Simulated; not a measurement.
### Question
A hypothetical form of SnS in space group Pnma (No. 62; Sn on 4c, S on 4c), not the known layered GeS-type phase of the same space group, is relaxed from an MnP-type start with the unnamed program at the PBEsol level (PAW). What lattice parameters of the conventional cell result?

### Answer
a = 8.012 Å, b = 3.967 Å, c = 5.853 Å.

### Question
Give the free coordinates with the occupied sites.

### Answer
In one choice of origin and axes:

```tsv
atom	site	symmetry	x	y	z
Sn	4c	.m.	0.1091	0.2500	0.8114
S	4c	.m.	0.1675	0.2500	0.3682
```

### Question
Is it a metal or does it have a gap at this level?

### Answer
No gap at this level.

Measured, for the known GeS-type phase, which is a different structure: gap (eV) 1.08 [compiled measured gap; temperature not stated; as given in Manish Kothakonda, Aaron D. Kaplan, Eric B. Isaacs et al., ACS Materials Au (2022), arXiv:2208.02841] against 0.00 for this hypothetical form. The calculation is for a static lattice.

Symmetry was held in the PBEsol relaxation; of distortions, only those at the zone centre were tested. The volume moved by 38 % from the start of the relaxation. Spin–orbit coupling is left out wherever it is not named.

Potentials: the later of the program's two PAW sets.
